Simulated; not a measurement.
# SiPNH (doublet): PBE, r2SCAN, PBE0, B3LYP, r2SCANh over vertical spin and charge gaps and displaced geometries, cc-pVDZ

How well do these functionals follow the top wave-function level for SiPNH (doublet) over vertical spin and charge gaps and displaced geometries?

Program: an electronic-structure code, Gaussian basis. Level of theory: cc-pVDZ, all electrons in the functionals. These are calculated values, not measurements.

The runs, in order: PBE, r2SCAN, PBE0, B3LYP, r2SCANh, at charge 0, doublet; charge 0, quartet; charge 1, singlet; charge 1, triplet; displaced geometry v1; displaced geometry v2 (not every functional at every point).

27 further runs of the same task are left out: 2 for a known fault of the program, 11 that didn't finish, 14 set aside as unsound or not needed. Runs told in other sessions of the task aren't counted.

## (1) The geometry

The geometry is a PBE0/def2-TZVP stationary point (not a proven minimum).

4 atoms, charge 0, spin multiplicity 2.

Atoms are counted from 1 here; the program's logs count them from 0.

Bond lengths: P1–N2 1.637 Å, P1–H4 1.435 Å, N2–Si3 1.581 Å. Angles: N2–P1–H4 98.3°, P1–N2–Si3 172.7°.

Geometry (Å):

```
P     0.00000   -0.08765    1.52077
N     0.00000    0.06802   -0.10904
Si    0.00000    0.01589   -1.68965
H     0.00000    1.30542    1.86306
```

No dispersion term is added. B3LYP takes the VWN-RPA correlation.

The geometry shown and the zero of energy belong to the point charge 0, doublet. The yardstick, UCCSDT(Q), and other wave-function levels (R restricted, U unrestricted, valence and pair active spaces) come from earlier runs.

## (2) PBE, charge 0, doublet

in.yaml reads:

```yaml
crystal:
  periodic: [false, false, false]
  atoms:
    - {symbol: P, position_ang: [0.000000, -0.087651, 1.520772]}
    - {symbol: N, position_ang: [0.000000, 0.068024, -0.109044]}
    - {symbol: Si, position_ang: [0.000000, 0.015891, -1.689645]}
    - {symbol: H, position_ang: [0.000000, 1.305416, 1.863064]}
basis:
  gaussian: {orbitals: cc-pVDZ}
magnetization: {spin_polarized: true, initial_magnetization: 1}
hamiltonian: {xc: {name: PBE}}
output: {orbitals: {seedname: orbitals}}
```

Started as:

```sh
$ dft run in.yaml --threads 1 --pin off --events-out ev --progress --plain --max-ram 2393MiB
```

The log of the run (excerpt; [...] marks lines left out):

```text
Functional definition: PBE
  name "PBE"
  cite "Perdew, Burke & Ernzerhof, Phys. Rev. Lett. 77, 3865 (1996) doi:10.1103/PhysRevLett.77.3865"
  parent pbe
[...]
556 factors; integrals over basis functions are off by at most 1.4e-3 eV
[...]
mean field -18661.27619010 eV, -685.7892509190 hartree, gradient 8.2e-6 eV, S^2 0.756878; 0 other end points of the search recorded, 0 dependent functions left out
reference -18661.27621965 eV, -685.7892520049 hartree; 19, 18 occupied and 36, 37 virtual orbitals, 556 factors
Total energy: -18661.27621965 eV, -685.7892520049 hartree
```

Run time: 1.9 s. Hardware: 1 thread of Arm Neoverse V1, shared host.

From the report: ⟨S²⟩ of the determinant 0.757 (pure doublet: 0.75).

## (3) PBE, charge 0, quartet

in.yaml, as its differences from that of step 2:

```diff
@@ -9,3 +9,3 @@
   gaussian: {orbitals: cc-pVDZ}
-magnetization: {spin_polarized: true, initial_magnetization: 1}
+magnetization: {spin_polarized: true, initial_magnetization: 3}
 hamiltonian: {xc: {name: PBE}}
```

The command is unchanged.

The log of the run (excerpt; [...] marks lines left out):

```text
Functional definition: PBE
  name "PBE"
  cite "Perdew, Burke & Ernzerhof, Phys. Rev. Lett. 77, 3865 (1996) doi:10.1103/PhysRevLett.77.3865"
  parent pbe
[...]
556 factors; integrals over basis functions are off by at most 1.4e-3 eV
[...]
mean field -18657.76245497 eV, -685.6601235347 hartree, gradient 1.5e-5 eV, S^2 3.758323; 8 other end points of the search recorded, 0 dependent functions left out
reference -18657.76248490 eV, -685.6601246345 hartree; 20, 17 occupied and 35, 38 virtual orbitals, 556 factors
Total energy: -18657.76248490 eV, -685.6601246345 hartree
```

Wall time 9.5 s (1 thread of Arm Neoverse V1, shared host).

From the report: ⟨S²⟩ of the determinant 3.758 (pure quartet: 3.75).

From charge 0, doublet: +3.514 eV.

## (4) PBE, charge 1, singlet

in.yaml, as its differences from that of step 3:

```diff
@@ -9,3 +9,4 @@
   gaussian: {orbitals: cc-pVDZ}
-magnetization: {spin_polarized: true, initial_magnetization: 3}
+total_charge: 1
+magnetization: {spin_polarized: true, initial_magnetization: 0}
 hamiltonian: {xc: {name: PBE}}
```

Launched as before.

The log of the run (excerpt; [...] marks lines left out):

```text
Functional definition: PBE
  name "PBE"
  cite "Perdew, Burke & Ernzerhof, Phys. Rev. Lett. 77, 3865 (1996) doi:10.1103/PhysRevLett.77.3865"
  parent pbe
[...]
556 factors; integrals over basis functions are off by at most 1.4e-3 eV
[...]
mean field -18653.51848481 eV, -685.5041605078 hartree, gradient 1.0e-5 eV, S^2 0.000000; 4 other end points of the search recorded, 0 dependent functions left out
reference -18653.51851294 eV, -685.5041615416 hartree; 18, 18 occupied and 37, 37 virtual orbitals, 556 factors
Total energy: -18653.51851294 eV, -685.5041615416 hartree
```

Run time: 3.5 s. Hardware: 1 thread of Arm Neoverse V1, shared host.

From the report: ⟨S²⟩ of the determinant 0.000 (pure singlet: 0.00).

From charge 0, doublet: +7.758 eV.

## (5) PBE, charge 1, triplet

in.yaml, as its differences from that of step 4:

```diff
@@ -10,3 +10,3 @@
 total_charge: 1
-magnetization: {spin_polarized: true, initial_magnetization: 0}
+magnetization: {spin_polarized: true, initial_magnetization: 2}
 hamiltonian: {xc: {name: PBE}}
```

Launched as before.

The log of the run (excerpt; [...] marks lines left out):

```text
Functional definition: PBE
  name "PBE"
  cite "Perdew, Burke & Ernzerhof, Phys. Rev. Lett. 77, 3865 (1996) doi:10.1103/PhysRevLett.77.3865"
  parent pbe
[...]
556 factors; integrals over basis functions are off by at most 1.4e-3 eV
[...]
mean field -18652.21690004 eV, -685.4563281499 hartree, gradient 2.2e-5 eV, S^2 2.004872; 1 other end points of the search recorded, 0 dependent functions left out
reference -18652.21692990 eV, -685.4563292472 hartree; 19, 17 occupied and 36, 38 virtual orbitals, 556 factors
Total energy: -18652.21692990 eV, -685.4563292472 hartree
```

Wall time 3 s (1 thread of Arm Neoverse V1, shared host).

From the report: ⟨S²⟩ of the determinant 2.005 (pure triplet: 2.00).

From charge 0, doublet: +9.059 eV.

## (6) PBE, displaced geometry v1

in.yaml reads:

```yaml
crystal:
  periodic: [false, false, false]
  atoms:
    - {symbol: P, position_ang: [-0.016955, -0.100698, 1.543593]}
    - {symbol: N, position_ang: [-0.017788, 0.038834, -0.097377]}
    - {symbol: Si, position_ang: [0.030176, 0.046011, -1.720591]}
    - {symbol: H, position_ang: [-0.072601, 1.272722, 1.861921]}
basis:
  gaussian: {orbitals: cc-pVDZ}
magnetization: {spin_polarized: true, initial_magnetization: 1}
hamiltonian: {xc: {name: PBE}}
output: {orbitals: {seedname: orbitals}}
```

Launched as before.

The log of the run (excerpt; [...] marks lines left out):

```text
Functional definition: PBE
  name "PBE"
  cite "Perdew, Burke & Ernzerhof, Phys. Rev. Lett. 77, 3865 (1996) doi:10.1103/PhysRevLett.77.3865"
  parent pbe
[...]
557 factors; integrals over basis functions are off by at most 1.3e-3 eV
[...]
mean field -18661.31141511 eV, -685.7905454139 hartree, gradient 4.8e-5 eV, S^2 0.757731; 0 other end points of the search recorded, 0 dependent functions left out
reference -18661.31144479 eV, -685.7905465048 hartree; 19, 18 occupied and 36, 37 virtual orbitals, 557 factors
Total energy: -18661.31144479 eV, -685.7905465048 hartree
```

It took 1.9 s on 1 thread of Arm Neoverse V1, shared host.

From the report: ⟨S²⟩ of the determinant 0.758 (pure doublet: 0.75).

From charge 0, doublet: -0.035 eV.

## (7) PBE, displaced geometry v2

in.yaml reads:

```yaml
crystal:
  periodic: [false, false, false]
  atoms:
    - {symbol: P, position_ang: [0.064708, -0.079036, 1.516991]}
    - {symbol: N, position_ang: [-0.100166, 0.085012, -0.101231]}
    - {symbol: Si, position_ang: [-0.023546, 0.000456, -1.690012]}
    - {symbol: H, position_ang: [0.059563, 1.234711, 1.880911]}
basis:
  gaussian: {orbitals: cc-pVDZ}
magnetization: {spin_polarized: true, initial_magnetization: 1}
hamiltonian: {xc: {name: PBE}}
output: {orbitals: {seedname: orbitals}}
```

The command is unchanged.

The log of the run (excerpt; [...] marks lines left out):

```text
Functional definition: PBE
  name "PBE"
  cite "Perdew, Burke & Ernzerhof, Phys. Rev. Lett. 77, 3865 (1996) doi:10.1103/PhysRevLett.77.3865"
  parent pbe
[...]
556 factors; integrals over basis functions are off by at most 1.2e-3 eV
[...]
mean field -18661.17645352 eV, -685.7855856670 hartree, gradient 1.5e-5 eV, S^2 0.757021; 0 other end points of the search recorded, 0 dependent functions left out
reference -18661.17648332 eV, -685.7855867623 hartree; 19, 18 occupied and 36, 37 virtual orbitals, 556 factors
Total energy: -18661.17648332 eV, -685.7855867623 hartree
```

It took 1.9 s on 1 thread of Arm Neoverse V1, shared host.

From the report: ⟨S²⟩ of the determinant 0.757 (pure doublet: 0.75).

From charge 0, doublet: +0.100 eV.

## (8) r2SCAN, charge 0, doublet

in.yaml reads:

```yaml
crystal:
  periodic: [false, false, false]
  atoms:
    - {symbol: P, position_ang: [0.000000, -0.087651, 1.520772]}
    - {symbol: N, position_ang: [0.000000, 0.068024, -0.109044]}
    - {symbol: Si, position_ang: [0.000000, 0.015891, -1.689645]}
    - {symbol: H, position_ang: [0.000000, 1.305416, 1.863064]}
basis:
  gaussian: {orbitals: cc-pVDZ}
magnetization: {spin_polarized: true, initial_magnetization: 1}
hamiltonian: {xc: {name: r2SCAN}}
output: {forces: true}
```

The command is unchanged.

The log of the run:

```text
Functional definition: r2SCAN
  name "r2SCAN"
  cite "Furness, Kaplan, Ning, Perdew & Sun, J. Phys. Chem. Lett. 11, 8208 (2020) doi:10.1021/acs.jpclett.0c02405"
  cite "Furness, Kaplan, Ning, Perdew & Sun, J. Phys. Chem. Lett. 11, 9248 (2020) doi:10.1021/acs.jpclett.0c03077"
  parent r2scan
  parameter k0 = 0.174
  parameter k1 = 0.065
  parameter a1 = 4.9479
  exchange = r2scan_x(k0 = k0, k1 = k1, a1 = a1)
  correlation = r2scan_c
556 factors; integrals over basis functions are off by at most 1.4e-3 eV
mean field evaluation 1: about -18659.8870 eV, gradient 4.5e1 eV
mean field evaluation 2: about -18581.4505 eV, gradient 1.0e2 eV
mean field evaluation 4: about -18667.0919 eV, gradient 1.5e1 eV
mean field evaluation 8: about -18668.9723 eV, gradient 1.6e-1 eV
mean field evaluation 16: about -18668.9702 eV, gradient 6.1e-4 eV
mean field -18668.97016482 eV, -686.0719992748 hartree, gradient 4.3e-5 eV, S^2 0.766519; 0 other end points of the search recorded, 0 dependent functions left out
the calculation of the forces begins
reference -18668.97017421 eV, -686.0719996196 hartree; 19, 18 occupied and 36, 37 virtual orbitals, 556 factors
Total energy: -18668.97017421 eV, -686.0719996196 hartree
Atom 0 at     0.000000    -0.087651     1.520772 Å, force     0.000000    -0.393608     0.871309 eV/Å
Atom 1 at     0.000000     0.068024    -0.109044 Å, force    -0.000000     0.132608     0.491863 eV/Å
Atom 2 at     0.000000     0.015891    -1.689645 Å, force     0.000000    -0.043732    -1.435410 eV/Å
Atom 3 at     0.000000     1.305416     1.863064 Å, force     0.000000     0.304731     0.072238 eV/Å
Dipole moment:    -0.000000     0.093864    -0.123720 e Å
```

Run time: 5 s. Hardware: 1 thread of Arm Neoverse V1, shared host.

From the report: ⟨S²⟩ of the determinant 0.767 (pure doublet: 0.75).

## (9) r2SCAN, charge 0, quartet

in.yaml, as its differences from that of step 8:

```diff
@@ -9,4 +9,3 @@
   gaussian: {orbitals: cc-pVDZ}
-magnetization: {spin_polarized: true, initial_magnetization: 1}
+magnetization: {spin_polarized: true, initial_magnetization: 3}
 hamiltonian: {xc: {name: r2SCAN}}
-output: {forces: true}
```

Launched as before.

The log of the run (excerpt; [...] marks lines left out):

```text
Functional definition: r2SCAN
  name "r2SCAN"
  cite "Furness, Kaplan, Ning, Perdew & Sun, J. Phys. Chem. Lett. 11, 8208 (2020) doi:10.1021/acs.jpclett.0c02405"
  cite "Furness, Kaplan, Ning, Perdew & Sun, J. Phys. Chem. Lett. 11, 9248 (2020) doi:10.1021/acs.jpclett.0c03077"
  parent r2scan
[...]
556 factors; integrals over basis functions are off by at most 1.4e-3 eV
[...]
mean field -18665.51756759 eV, -685.9451186667 hartree, gradient 1.6e-5 eV, S^2 3.770274; 8 other end points of the search recorded, 0 dependent functions left out
reference -18665.51757714 eV, -685.9451190175 hartree; 20, 17 occupied and 35, 38 virtual orbitals, 556 factors
Total energy: -18665.51757714 eV, -685.9451190175 hartree
```

Run time: 19 s. Hardware: 1 thread of Arm Neoverse V1, shared host.

From the report: ⟨S²⟩ of the determinant 3.770 (pure quartet: 3.75).

From charge 0, doublet: +3.453 eV.

## (10) r2SCAN, charge 1, singlet

in.yaml, as its differences from that of step 9:

```diff
@@ -9,3 +9,4 @@
   gaussian: {orbitals: cc-pVDZ}
-magnetization: {spin_polarized: true, initial_magnetization: 3}
+total_charge: 1
+magnetization: {spin_polarized: true, initial_magnetization: 0}
 hamiltonian: {xc: {name: r2SCAN}}
```

Same command.

The log of the run (excerpt; [...] marks lines left out):

```text
Functional definition: r2SCAN
  name "r2SCAN"
  cite "Furness, Kaplan, Ning, Perdew & Sun, J. Phys. Chem. Lett. 11, 8208 (2020) doi:10.1021/acs.jpclett.0c02405"
  cite "Furness, Kaplan, Ning, Perdew & Sun, J. Phys. Chem. Lett. 11, 9248 (2020) doi:10.1021/acs.jpclett.0c03077"
  parent r2scan
[...]
556 factors; integrals over basis functions are off by at most 1.4e-3 eV
[...]
mean field -18661.02032463 eV, -685.7798480362 hartree, gradient 2.3e-5 eV, S^2 0.000000; 4 other end points of the search recorded, 0 dependent functions left out
reference -18661.02033442 eV, -685.7798483959 hartree; 18, 18 occupied and 37, 37 virtual orbitals, 556 factors
Total energy: -18661.02033442 eV, -685.7798483959 hartree
```

Wall time 9 s (1 thread of Arm Neoverse V1, shared host).

From the report: ⟨S²⟩ of the determinant 0.000 (pure singlet: 0.00).

From charge 0, doublet: +7.950 eV.

## (11) r2SCAN, charge 1, triplet

in.yaml, as its differences from that of step 10:

```diff
@@ -10,3 +10,3 @@
 total_charge: 1
-magnetization: {spin_polarized: true, initial_magnetization: 0}
+magnetization: {spin_polarized: true, initial_magnetization: 2}
 hamiltonian: {xc: {name: r2SCAN}}
```

Same command.

The log of the run (excerpt; [...] marks lines left out):

```text
Functional definition: r2SCAN
  name "r2SCAN"
  cite "Furness, Kaplan, Ning, Perdew & Sun, J. Phys. Chem. Lett. 11, 8208 (2020) doi:10.1021/acs.jpclett.0c02405"
  cite "Furness, Kaplan, Ning, Perdew & Sun, J. Phys. Chem. Lett. 11, 9248 (2020) doi:10.1021/acs.jpclett.0c03077"
  parent r2scan
[...]
556 factors; integrals over basis functions are off by at most 1.4e-3 eV
[...]
mean field -18659.84277966 eV, -685.7365740566 hartree, gradient 5.5e-5 eV, S^2 2.011549; 3 other end points of the search recorded, 0 dependent functions left out
reference -18659.84278959 eV, -685.7365744218 hartree; 19, 17 occupied and 36, 38 virtual orbitals, 556 factors
Total energy: -18659.84278959 eV, -685.7365744218 hartree
```

Run time: 8 s. Hardware: 1 thread of Arm Neoverse V1, shared host.

From the report: ⟨S²⟩ of the determinant 2.012 (pure triplet: 2.00).

From charge 0, doublet: +9.127 eV.

## (12) r2SCAN, displaced geometry v1

in.yaml reads:

```yaml
crystal:
  periodic: [false, false, false]
  atoms:
    - {symbol: P, position_ang: [-0.016955, -0.100698, 1.543593]}
    - {symbol: N, position_ang: [-0.017788, 0.038834, -0.097377]}
    - {symbol: Si, position_ang: [0.030176, 0.046011, -1.720591]}
    - {symbol: H, position_ang: [-0.072601, 1.272722, 1.861921]}
basis:
  gaussian: {orbitals: cc-pVDZ}
magnetization: {spin_polarized: true, initial_magnetization: 1}
hamiltonian: {xc: {name: r2SCAN}}
output: {forces: true}
```

The command is unchanged.

The log of the run:

```text
Functional definition: r2SCAN
  name "r2SCAN"
  cite "Furness, Kaplan, Ning, Perdew & Sun, J. Phys. Chem. Lett. 11, 8208 (2020) doi:10.1021/acs.jpclett.0c02405"
  cite "Furness, Kaplan, Ning, Perdew & Sun, J. Phys. Chem. Lett. 11, 9248 (2020) doi:10.1021/acs.jpclett.0c03077"
  parent r2scan
  parameter k0 = 0.174
  parameter k1 = 0.065
  parameter a1 = 4.9479
  exchange = r2scan_x(k0 = k0, k1 = k1, a1 = a1)
  correlation = r2scan_c
557 factors; integrals over basis functions are off by at most 1.3e-3 eV
mean field evaluation 1: about -18659.8368 eV, gradient 4.5e1 eV
mean field evaluation 2: about -18576.9334 eV, gradient 1.1e2 eV
mean field evaluation 4: about -18666.6591 eV, gradient 1.6e1 eV
mean field evaluation 8: about -18668.9827 eV, gradient 2.1e-1 eV
mean field evaluation 16: about -18668.9810 eV, gradient 9.5e-4 eV
mean field -18668.98102969 eV, -686.0723985511 hartree, gradient 5.3e-5 eV, S^2 0.768891; 0 other end points of the search recorded, 0 dependent functions left out
the calculation of the forces begins
reference -18668.98103908 eV, -686.0723988965 hartree; 19, 18 occupied and 36, 37 virtual orbitals, 557 factors
Total energy: -18668.98103908 eV, -686.0723988965 hartree
Atom 0 at    -0.016955    -0.100698     1.543593 Å, force     0.013134    -0.887398     0.280299 eV/Å
Atom 1 at    -0.017788     0.038834    -0.097377 Å, force     0.060633     0.138104    -0.900640 eV/Å
Atom 2 at     0.030176     0.046011    -1.720591 Å, force    -0.037619    -0.047628     0.443294 eV/Å
Atom 3 at    -0.072601     1.272722     1.861921 Å, force    -0.036148     0.796923     0.177047 eV/Å
Dipole moment:     0.004822     0.114869    -0.126682 e Å
```

Wall time 5.5 s (1 thread of Arm Neoverse V1, shared host).

From the report: ⟨S²⟩ of the determinant 0.769 (pure doublet: 0.75).

From charge 0, doublet: -0.011 eV.

[end of part 1 of 3]
